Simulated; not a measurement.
**AlH3O (triplet): one geometry, many settings**

What do other methods and options give for AlH3O (triplet) at this geometry, and how long do they take?

Computed with an electronic-structure code, Gaussian basis. Level: the settings change from run to run.

30 further runs of the same task are left out: 11 for a known fault of the program, 7 that didn't finish, 12 set aside as unsound or not needed.

### 1 What is computed

The geometry is a PBE0/def2-TZVP stationary point (not a proven minimum).

5 atoms, charge 0, spin multiplicity 3.

Atoms are counted from 1 here; the program's logs count them from 0.

Bond lengths: Al1–O2 1.705 Å, Al1–H3 1.840 Å, Al1–H4 1.840 Å, O2–H5 0.954 Å. Angles: O2–Al1–H3 78.2°, O2–Al1–H4 78.2°, H3–Al1–H4 156.4°, Al1–O2–H5 180.0°.

### 2 BCCD/cc-pVDZ

Contents of in.yaml:

```yaml
crystal:
  periodic: [false, false, false]
  atoms:
    - {symbol: Al, position_ang: [0.000000, 0.000000, 0.667829]}
    - {symbol: O, position_ang: [0.000000, 0.000000, -1.037569]}
    - {symbol: H, position_ang: [0.000000, 1.801583, 0.292106]}
    - {symbol: H, position_ang: [0.000000, -1.801583, 0.292106]}
    - {symbol: H, position_ang: [0.000000, 0.000000, -1.991619]}
basis:
  gaussian: {orbitals: cc-pVDZ}
magnetization: {spin_polarized: false, initial_magnetization: 2}
hamiltonian: {xc: {name: r2SCAN}}
correlation: {method: bccd, electrons: outside_noble_gas}
```

On the command line:

```
$ dft run in.yaml --threads 1 --pin off --events-out ev --progress --plain --max-ram 2393MiB
```

Log:

```text
Functional definition: r2SCAN
  name "r2SCAN"
  cite "Furness, Kaplan, Ning, Perdew & Sun, J. Phys. Chem. Lett. 11, 8208 (2020) doi:10.1021/acs.jpclett.0c02405"
  cite "Furness, Kaplan, Ning, Perdew & Sun, J. Phys. Chem. Lett. 11, 9248 (2020) doi:10.1021/acs.jpclett.0c03077"
  parent r2scan
  parameter k0 = 0.174
  parameter k1 = 0.065
  parameter a1 = 4.9479
  exchange = r2scan_x(k0 = k0, k1 = k1, a1 = a1)
  correlation = r2scan_c
437 factors; integrals over basis functions are off by at most 1.4e-3 eV
mean field evaluation 1: about -8681.8532 eV, gradient 5.2e1 eV
mean field evaluation 2: about -8681.8510 eV, gradient 5.2e1 eV
mean field evaluation 4: about -8684.1966 eV, gradient 3.2e1 eV
mean field evaluation 8: about -8687.2054 eV, gradient 6.2e-1 eV
mean field evaluation 16: about -8687.2077 eV, gradient 2.4e-3 eV
mean field evaluation 32: about -8661.3339 eV, gradient 2.8e1 eV
mean field -8687.20767564 eV, -319.2489936790 hartree, gradient 5.9e-6 eV, S^2 2.000000; 2 other end points of the search recorded, 0 dependent functions left out
mean field evaluation 64: about -8663.5589 eV, gradient 2.4e-4 eV
mean field evaluation 96: about -8663.3169 eV, gradient 1.7e0 eV
6 core orbitals not correlated: weight in the atoms' cores, before any rotation towards them, 1.000 or more for the frozen orbitals, at most 0.000 for the correlated occupied ones
reference -8662.84239935 eV, -318.3535862907 hartree; 7, 5 occupied and 34, 36 virtual orbitals, 437 factors
second order -7.54820881 eV of doubles, -0.40618543 eV of singles
cycle   1  -7.87739480 eV  change    7.9e-2 eV  update   9.8e-2
cycle   2  -8.11673402 eV  change   -2.4e-1 eV  update   4.4e-2
cycle   3  -8.21955250 eV  change   -1.0e-1 eV  update   1.9e-2
cycle   4  -8.22269006 eV  change   -3.1e-3 eV  update   6.2e-3
cycle   5  -8.22176659 eV  change    9.2e-4 eV  update   2.6e-3
cycle   6  -8.22221520 eV  change   -4.5e-4 eV  update   1.1e-3
cycle   7  -8.22199690 eV  change    2.2e-4 eV  update   6.0e-4
cycle   8  -8.22185937 eV  change    1.4e-4 eV  update   3.4e-4
cycle   9  -8.22187908 eV  change   -2.0e-5 eV  update   1.7e-4
cycle  10  -8.22177763 eV  change    1.0e-4 eV  update   6.9e-5
cycle  11  -8.22179152 eV  change   -1.4e-5 eV  update   2.9e-5
cycle  12  -8.22178824 eV  change    3.3e-6 eV  update   1.2e-5
Total energy: -8671.06418759 eV, -318.6557314354 hartree
```

It took 6 s on 1 thread of Arm Neoverse V1, shared host.

From the report: correlation -8.2218 eV; largest double amplitude 0.10.

### 3 NEVPT2(2,4)/cc-pVDZ

in.yaml: that of step 2 with these lines changed.

```diff
@@ -11,3 +11,3 @@
 magnetization: {spin_polarized: false, initial_magnetization: 2}
-hamiltonian: {xc: {name: r2SCAN}}
-correlation: {method: bccd, electrons: outside_noble_gas}
+correlation: {method: sc_nevpt2, electrons: valence, active_space: {window: {electrons: 2, orbitals: 4}, states: [{multiplicity: 3, weights: [1, 1, 1]}]}}
+output: {forces: true}
```

The command is unchanged.

Log:

```text
Functional definition: HF
  name "HF"
  cite "Fock, Z. Phys. 61, 126 (1930) doi:10.1007/BF01340294"
  parent pbe
  exchange = exact_x
  correlation = 0
868 factors; integrals over basis functions are off by at most 2.4e-7 eV
mean field evaluation 1: about -8660.6707 eV, gradient 3.3e1 eV
mean field evaluation 2: about -8660.7081 eV, gradient 3.3e1 eV
mean field evaluation 4: about -8663.1039 eV, gradient 3.1e0 eV
mean field evaluation 8: about -8663.1747 eV, gradient 1.0e0 eV
mean field evaluation 16: about -8663.2391 eV, gradient 2.2e-5 eV
mean field evaluation 32: about -8661.4045 eV, gradient 1.0e0 eV
mean field evaluation 64: about -8661.2626 eV, gradient 4.4e-1 eV
mean field -8663.23912553 eV, -318.3681657087 hartree, gradient 1.8e-6 eV, S^2 2.000000; 6 other end points of the search recorded, 0 dependent functions left out
reference -8663.23912553 eV, -318.3681657087 hartree; 13, 11 occupied and 34, 36 virtual orbitals, 868 factors
state -8662.78375101 eV, -318.3514310038 hartree
state -8661.35022663 eV, -318.2987499547 hartree
state -8658.32870987 eV, -318.1877112618 hartree
state -8662.78375101 eV, -318.3514310038 hartree; corrected -8669.44735290 eV, -318.5963138565 hartree
state -8661.35022663 eV, -318.2987499547 hartree; corrected -8668.03359817 eV, -318.5443593284 hartree
state -8658.32870987 eV, -318.1877112618 hartree; corrected -8665.31906015 eV, -318.4446018964 hartree
the calculation of the forces begins
Total energy: -8667.60000374 eV, -318.5284250271 hartree
Atom 0 at     0.000000     0.000000     0.667829 Å, force    -0.000000     0.000000     0.767245 eV/Å
Atom 1 at     0.000000     0.000000    -1.037569 Å, force    -0.000000     0.000000    -0.416066 eV/Å
Atom 2 at     0.000000     1.801583     0.292106 Å, force     0.000000    -1.098397     0.558994 eV/Å
Atom 3 at     0.000000    -1.801583     0.292106 Å, force     0.000000     1.098397     0.558994 eV/Å
Atom 4 at     0.000000     0.000000    -1.991619 Å, force     0.000000    -0.000000    -1.469167 eV/Å
Dipole moment:    -0.000000     0.000000    -0.141144 e Å
```

Run time: 3.4 s. Hardware: 1 thread of Arm Neoverse V1, shared host.

From the report: 4 determinants; active occupations (of the averaged states) 1.00, 0.33, 0.33, 0.33.

### 4 CISD/cc-pVDZ

in.yaml: that of step 3 with these lines changed.

```diff
@@ -11,3 +11,4 @@
 magnetization: {spin_polarized: false, initial_magnetization: 2}
-correlation: {method: sc_nevpt2, electrons: valence, active_space: {window: {electrons: 2, orbitals: 4}, states: [{multiplicity: 3, weights: [1, 1, 1]}]}}
+correlation: {active_space: {ras: {orbitals: [5, 2, 34], electrons: 12, max_holes: 2, max_particles: 2}, fixed_orbitals: true}}
+scf: {lower_state_search: off}
 output: {forces: true}
```

Launched as before.

Log:

```text
Functional definition: HF
  name "HF"
  cite "Fock, Z. Phys. 61, 126 (1930) doi:10.1007/BF01340294"
  parent pbe
  exchange = exact_x
  correlation = 0
these checks for a lower state are left out or cut short: starts, cluster_reference, orbital_swaps, neighbouring_geometries, increment
437 factors; integrals over basis functions are off by at most 1.4e-3 eV
mean field evaluation 1: about -8660.6711 eV, gradient 3.3e1 eV
mean field evaluation 2: about -8660.7079 eV, gradient 3.3e1 eV
mean field evaluation 4: about -8663.1036 eV, gradient 3.1e0 eV
mean field evaluation 8: about -8663.1745 eV, gradient 1.0e0 eV
mean field evaluation 16: about -8663.2389 eV, gradient 2.2e-5 eV
mean field -8663.23885157 eV, -318.3681556408 hartree, gradient 1.8e-6 eV, S^2 2.000000; 0 other end points of the search recorded, 0 dependent functions left out
reference -8663.23885157 eV, -318.3681556408 hartree; 13, 11 occupied and 34, 36 virtual orbitals, 437 factors
state -8670.39591622 eV, -318.6311729158 hartree
the calculation of the forces begins
Total energy: -8670.39591622 eV, -318.6311729158 hartree
Atom 0 at     0.000000     0.000000     0.667829 Å, force    -0.000000     0.000000     0.640260 eV/Å
Atom 1 at     0.000000     0.000000    -1.037569 Å, force     0.000000    -0.000000    -0.650913 eV/Å
Atom 2 at     0.000000     1.801583     0.292106 Å, force     0.000000     0.176459    -0.014229 eV/Å
Atom 3 at     0.000000    -1.801583     0.292106 Å, force    -0.000000    -0.176459    -0.014229 eV/Å
Atom 4 at     0.000000     0.000000    -1.991619 Å, force    -0.000000     0.000000     0.039110 eV/Å
Dipole moment:     0.000000     0.000000    -0.334836 e Å
Checks for a lower state left out: starts, cluster_reference, orbital_swaps, neighbouring_geometries, increment
```

Wall time 7 s (1 thread of Arm Neoverse V1, shared host).

From the report: 67,480 determinants.

### 5 CCSD(T)/cc-pVDZ

in.yaml: that of step 4 with these lines changed.

```diff
@@ -11,4 +11,4 @@
 magnetization: {spin_polarized: false, initial_magnetization: 2}
-correlation: {active_space: {ras: {orbitals: [5, 2, 34], electrons: 12, max_holes: 2, max_particles: 2}, fixed_orbitals: true}}
-scf: {lower_state_search: off}
+hamiltonian: {xc: {name: PBE0}}
+correlation: {method: ccsd_t, electrons: all}
 output: {forces: true}
```

Same command.

Log:

```text
Functional definition: PBE0
  name "PBE0"
  cite "Adamo & Barone, J. Chem. Phys. 110, 6158 (1999) doi:10.1063/1.478522"
  cite "Perdew, Burke & Ernzerhof, Phys. Rev. Lett. 77, 3865 (1996) doi:10.1103/PhysRevLett.77.3865"
  parent pbe
  parameter a = 0.25
  parameter kappa = 0.804
  parameter beta = 0.06672455060314922
  exchange = (1 - a)*pbe_x(kappa = kappa, mu = beta*pi^2/3) + a*exact_x
  correlation = pbe_c(beta = beta)
437 factors; integrals over basis functions are off by at most 1.4e-3 eV
mean field evaluation 1: about -8678.7618 eV, gradient 4.9e1 eV
mean field evaluation 2: about -8678.8209 eV, gradient 4.9e1 eV
mean field evaluation 4: about -8682.8188 eV, gradient 1.3e1 eV
mean field evaluation 8: about -8683.4255 eV, gradient 1.5e0 eV
mean field evaluation 16: about -8683.4320 eV, gradient 1.8e-4 eV
mean field evaluation 32: about -8675.4396 eV, gradient 1.6e1 eV
mean field -8683.43204392 eV, -319.1102417726 hartree, gradient 1.1e-6 eV, S^2 2.000000; 1 other end points of the search recorded, 0 dependent functions left out
mean field evaluation 64: about -8663.5588 eV, gradient 6.0e-2 eV
mean field evaluation 96: about -8663.5300 eV, gradient 5.8e-1 eV
reference -8662.88329389 eV, -318.3550891372 hartree; 13, 11 occupied and 34, 36 virtual orbitals, 437 factors
second order -7.74653175 eV of doubles, -0.41574208 eV of singles
cycle   1  -8.05241417 eV  change    1.1e-1 eV  update   9.5e-2
cycle   2  -8.31585775 eV  change   -2.6e-1 eV  update   3.8e-2
cycle   3  -8.41619511 eV  change   -1.0e-1 eV  update   1.7e-2
cycle   4  -8.41287701 eV  change    3.3e-3 eV  update   4.5e-3
cycle   5  -8.41368141 eV  change   -8.0e-4 eV  update   1.9e-3
cycle   6  -8.41372713 eV  change   -4.6e-5 eV  update   5.2e-4
cycle   7  -8.41354907 eV  change    1.8e-4 eV  update   2.4e-4
cycle   8  -8.41361267 eV  change   -6.4e-5 eV  update   9.5e-5
cycle   9  -8.41362912 eV  change   -1.6e-5 eV  update   4.8e-5
cycle  10  -8.41361271 eV  change    1.6e-5 eV  update   2.3e-5
cycle  11  -8.41362037 eV  change   -7.7e-6 eV  update   1.1e-5
cycle  12  -8.41361703 eV  change    3.3e-6 eV  update   4.3e-6
cycle  13  -8.41361880 eV  change   -1.8e-6 eV  update   2.0e-6
cycle  14  -8.41361914 eV  change   -3.4e-7 eV  update   8.4e-7
perturbative correction -0.25928037 eV, -0.0095283779 hartree
the calculation of the forces begins
Total energy: -8671.55619340 eV, -318.6738123154 hartree
Atom 0 at     0.000000     0.000000     0.667829 Å, force     0.000000    -0.000000     1.187020 eV/Å
Atom 1 at     0.000000     0.000000    -1.037569 Å, force     0.000000     0.000000    -0.748228 eV/Å
Atom 2 at     0.000000     1.801583     0.292106 Å, force     0.000000     0.217078    -0.046791 eV/Å
Atom 3 at     0.000000    -1.801583     0.292106 Å, force    -0.000000    -0.217078    -0.046791 eV/Å
Atom 4 at     0.000000     0.000000    -1.991619 Å, force    -0.000000     0.000000    -0.345210 eV/Å
Dipole moment:    -0.000000     0.000000    -0.393711 e Å
```

Run time: 21 s. Hardware: 1 thread of Arm Neoverse V1, shared host.

From the report: correlation -8.6729 eV; T1 0.017; largest double amplitude 0.10. The orbitals are Kohn-Sham ones, so correlation energy and T1 don't compare with those on Hartree-Fock orbitals.

### 6 The runs in one table

Where basis and cores are those of an earlier UCCSDT(Q)/cc-pVDZ run (-8671.3982 eV), and the state is the same kind, the miss against it is given.

| level | correlated | functions | energy (eV) | from UCCSDT(Q) (meV) | time |
| --- | --- | --- | --- | --- | --- |
| BCCD/cc-pVDZ (on r2SCAN orbitals) | outside noble gas | 47 | -8671.0642 | 334.0 | 6 s |
| NEVPT2(2,4)/cc-pVDZ (mean of several states) | valence | 47 | -8667.6000 |  | 3.4 s |
| CISD/cc-pVDZ | outside noble gas | 47 | -8670.3959 | 1002.3 | 7 s |
| CCSD(T)/cc-pVDZ (on PBE0 orbitals) | all | 47 | -8671.5562 |  | 21 s |

### 7 Outcome

```
quantity                                                value
    runs                                                    4
quickest  NEVPT2(2,4)/cc-pVDZ (mean of several states), 3.4 s
 slowest             CCSD(T)/cc-pVDZ (on PBE0 orbitals), 21 s
```

In words: Total energies in different bases, with other cores or another treatment of relativity can't be set against each other. CCSD(T)/cc-pVDZ (on PBE0 orbitals) took 6 times as long as NEVPT2(2,4)/cc-pVDZ (mean of several states); the jobs differ in more than the method. Among the correlated runs with a miss given, it spans +334 to +1002 meV. Cores frozen from Kohn-Sham orbitals shift the total energy.
